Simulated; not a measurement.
# C3H5FO: inputs that go wrong

Aim: try 3 inputs for C3H5FO as typed, read how each ends, and find what has to change.

Method: the settings change from run to run; program: unnamed code, Gaussian basis.

### 1 The geometry

The structure was relaxed beforehand with PBE0-D4 in a triple-zeta def2 set.

SMILES `C/C=C(\O)F`, 10 atoms, charge 0, spin multiplicity 1.

Atoms are counted from 1 here; the program's logs count them from 0.

Bond lengths: C1–C2 1.490 Å, C1–H6 1.094 Å, C1–H7 1.090 Å, C1–H8 1.094 Å, C2–C3 1.321 Å, C2–H9 1.083 Å, C3–O4 1.339 Å, C3–F5 1.341 Å, O4–H10 0.963 Å. Angles: C2–C1–H6 111.1°, C2–C1–H7 111.3°, C2–C1–H8 111.4°, H6–C1–H7 108.0°, H6–C1–H8 107.0°, H7–C1–H8 107.8°, C1–C2–C3 123.8°, C1–C2–H9 119.9°, C3–C2–H9 116.2°, C2–C3–O4 126.5°, C2–C3–F5 121.9°, O4–C3–F5 111.6°, C3–O4–H10 108.7°.

### 2 Input 1

Input file in.yaml:

```yaml
crystal:
  periodic: [false, false, false]
  atoms:
    - {symbol: C, position_ang: [-1.142616, -0.793807, 0.097320]}
    - {symbol: C, position_ang: [-0.200441, 0.234780, 0.621197]}
    - {symbol: C, position_ang: [0.902564, 0.608269, -0.003097]}
    - {symbol: O, position_ang: [1.374815, 0.108832, -1.152088]}
    - {symbol: F, position_ang: [1.711521, 1.555874, 0.492991]}
    - {symbol: H, position_ang: [-2.158174, -0.394566, 0.019322]}
    - {symbol: H, position_ang: [-0.839692, -1.141369, -0.890663]}
    - {symbol: H, position_ang: [-1.190728, -1.664483, 0.758687]}
    - {symbol: H, position_ang: [-0.396709, 0.712456, 1.572615]}
    - {symbol: H, position_ang: [2.022460, 0.722813, -1.513183]}
basis:
  gaussian: {orbitals: cc-pVTZ, final_grid: {core_spheres: 1, valence_spheres: 1, degree: 3}}
hamiltonian: {xc: {name: r2SCAN}}
accuracy: high
scf: {lower_state_search: off}
```

Started as:

```bash
$ dft run in.yaml --threads 4 --pin off --events-out ev --progress --plain --max-ram 10444MiB
```

Log:

```text
Functional definition: r2SCAN
  name "r2SCAN"
  cite "Furness, Kaplan, Ning, Perdew & Sun, J. Phys. Chem. Lett. 11, 8208 (2020) doi:10.1021/acs.jpclett.0c02405"
  cite "Furness, Kaplan, Ning, Perdew & Sun, J. Phys. Chem. Lett. 11, 9248 (2020) doi:10.1021/acs.jpclett.0c03077"
  parent r2scan
  parameter k0 = 0.174
  parameter k1 = 0.065
  parameter a1 = 4.9479
  exchange = r2scan_x(k0 = k0, k1 = k1, a1 = a1)
  correlation = r2scan_c
these checks for a lower state are left out or cut short: stability, starts, cluster_reference, orbital_swaps, neighbouring_geometries, increment
3973 factors; integrals over basis functions are off by at most 1.1e-8 eV
mean field evaluation 1: about -7944.2912 eV, gradient 7.2e1 eV
mean field evaluation 2: about -7931.2101 eV, gradient 1.0e2 eV
mean field evaluation 4: about -7954.7554 eV, gradient 7.2e0 eV
mean field evaluation 8: about -7911.4631 eV, gradient 4.2e2 eV
mean field evaluation 16: about -8214.5330 eV, gradient 4.8e1 eV
mean field -8240.08492647 eV, -302.8175357177 hartree, gradient 2.7e-8 eV, S^2 0.000000; 0 other end points of the search recorded, 0 dependent functions left out
reference -8240.08492865 eV, -302.8175357976 hartree; 20, 20 occupied and 200, 200 virtual orbitals, 3973 factors
Total energy: -8240.08492865 eV, -302.8175357976 hartree
Checks for a lower state left out: stability, starts, cluster_reference, orbital_swaps, neighbouring_geometries, increment
```

Wall time 6.5 s (4 threads of Intel Xeon 6975P-C, shared host); peak memory 1.2 GiB.

What is wrong: The run converged, but a converged run isn't a right one. The integration grid is far too coarse. Its energy carries the error of the grid. Fix: drop final_grid and take the default grid.

### 3 Input 2

Input file in.yaml:

```yaml
crystal:
  periodic: [false, false, false]
  atoms:
    - {symbol: C, position_ang: [-1.142616, -0.793807, 0.097320]}
    - {symbol: C, position_ang: [-0.200441, 0.234780, 0.621197]}
    - {symbol: C, position_ang: [0.902564, 0.608269, -0.003097]}
    - {symbol: O, position_ang: [1.374815, 0.108832, -1.152088]}
    - {symbol: F, position_ang: [1.711521, 1.555874, 0.492991]}
    - {symbol: H, position_ang: [-2.158174, -0.394566, 0.019322]}
    - {symbol: H, position_ang: [-0.839692, -1.141369, -0.890663]}
    - {symbol: H, position_ang: [-1.190728, -1.664483, 0.758687]}
    - {symbol: H, position_ang: [-0.396709, 0.712456, 1.572615]}
    - {symbol: H, position_ang: [2.022460, 0.722813, -1.513183]}
basis:
  gaussian: {orbitals: cc-pVTZ-DK}
total_charge: 1
magnetization: {spin_polarized: true, initial_magnetization: 1}
hamiltonian: {xc: {name: wB97M-V}, dispersion: d4}
output: {forces: true}
```

The command is unchanged.

Log:

```text
Error: invalid value for `hamiltonian.dispersion`: no damping is tabulated for this functional; type it, or the functional that lends it
```

It took 0.05 s on 4 threads of Intel Xeon 6975P-C, shared host.

What is wrong: The program refused the input. The dispersion term doesn't go with the functional. It also asks for charge 1 and multiplicity 2, another species or state than the molecule above. To mend it, leave the dispersion key out, since this functional holds its own nonlocal correlation, and set charge and spin to those of the species named.

### 4 Input 3

Input file in.yaml:

```yaml
crystal:
  periodic: [false, false, false]
  atoms:
    - {symbol: C, position_ang: [-1.069725, -0.798837, 0.066813]}
    - {symbol: C, position_ang: [-0.198684, 0.279442, 0.588789]}
    - {symbol: C, position_ang: [0.817366, 0.604274, 0.073650]}
    - {symbol: O, position_ang: [1.468971, 0.044957, -1.044335]}
    - {symbol: F, position_ang: [1.725045, 1.445785, 0.560895]}
    - {symbol: H, position_ang: [-2.104935, -0.313003, 0.101738]}
    - {symbol: H, position_ang: [-0.896261, -1.189729, -0.940060]}
    - {symbol: H, position_ang: [-1.124373, -1.575383, 0.757755]}
    - {symbol: H, position_ang: [-0.470460, 0.793574, 1.451993]}
    - {symbol: H, position_ang: [1.927041, 0.799464, -1.336143]}
basis:
  gaussian: {orbitals: "6-31++G**"}
total_charge: 1
magnetization: {spin_polarized: true, initial_magnetization: 1}
hamiltonian: {xc: {name: wB97M-V}, dispersion: d4}
output: {forces: true}
```

The command is unchanged.

Log:

```text
Error: invalid value for `hamiltonian.dispersion`: no damping is tabulated for this functional; type it, or the functional that lends it
```

Run time: 0.05 s. Hardware: 4 threads of Intel Xeon 6975P-C, shared host.

**Diagnosis.** The program refused the input. The dispersion term doesn't go with the functional. It also asks for charge 1 and multiplicity 2, another species or state than the molecule above. Its coordinates are also moved off the relaxed structure (shortest distance 0.93 Å, against 0.96 Å), and have to be restored too. Cure: leave the dispersion key out, since this functional holds its own nonlocal correlation, and set charge and spin to those of the species named.

### 5 Summary

| input | level | ended | cause | time |
| --- | --- | --- | --- | --- |
| 1 | r2SCAN/cc-pVTZ | converged | the integration grid is far too coarse | 6.5 s |
| 2 | wB97M-V/cc-pVTZ-DK | refused | the dispersion term doesn't go with the functional | 0.05 s |
| 3 | wB97M-V/6-31++G** | refused | the dispersion term doesn't go with the functional | 0.05 s |

In words: 1 converged, 2 refused. A refusal costs next to no computing time. The dangerous case is the input that converges on a wrong geometry, charge, spin, basis or grid: often only a look at the input shows it.
